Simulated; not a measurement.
How far a parabola holds: energy against volume of zinc-blende CuCl

Results of r²SCAN (PAW) for zinc-blende CuCl. Run with plane-wave cutoff 560 eV, 12×12×12 k mesh, Fermi–Dirac smearing 0.01 eV, no spin polarisation, scalar-relativistic PAW data made under PBE. The cell has no free parameter but its volume, all volumes share cutoff and mesh, and the runs aren't spin-polarised. Energies are free energies at the run's smearing, counted from the lowest row; static lattice.

| V (Å³/atom) | E (meV/atom) |
|---|---|
| 18.067 | ? |
| 18.452 | 5.90 |
| 18.836 | 1.41 |
| 19.220 | 0.00 |
| 19.605 | 1.32 |
| 19.989 | 5.07 |

Fit E of the 5 rows that show it with a parabola. With u = V - 19.2, the rows have u = -0.7480, -0.3640, 0.0200, 0.4050, 0.7890. Least squares gives E = 0.008 - 0.8364·u + 9.2953·u². Residuals (row less fit): 0.066, -0.134, 0.005, 0.126, -0.065; standard error 0.146 (degrees of freedom: 2). The fitted curve has its minimum at V = 19.2, where E = -0.01. Its curvature is d²E/dV² = 2 × 9.2953 meV/Å⁶, so B = V0·d²E/dV² × 0.1602 = 57.3 GPa.

Q: Predict the withheld E at V = 18.067 from the fit, and compare with the calculation.

A: u = -1.1330, so E = 0.008 - 0.8364 × (-1.1330) + 9.2953 × (-1.1330)² = 12.888 meV/atom. The calculation gives 13.86 meV/atom, 0.972 meV/atom above the prediction (7.0 % of the range of E in the table). The row lies outside the fitted rows, so this is an extrapolation. From the scatter of the fitted rows alone, a prediction at this place has a standard error of 0.345 meV/atom, so the miss is 2.8 times that.

The residuals are curvature that a parabola lacks, not noise. A solid that stiffens under compression and softens on expansion lies above the parabola at the compressed end and under it at the expanded end, as this row does. A third-order Birch-Murnaghan fit to the whole scan has B0 = 56.9 GPa. Only scans are tabulated whose curvature falls smoothly with volume, and where the parabola meets the shown rows within 5 % of their range and misses the end by 0.1 meV or more.

Measured, for comparison: bulk modulus 38.1 GPa (temperature not stated, no zero-point or thermal correction; as tabulated in Gopakumar et al. (2017), arXiv:1612.07068). Computed less measured: bulk modulus +49 %.
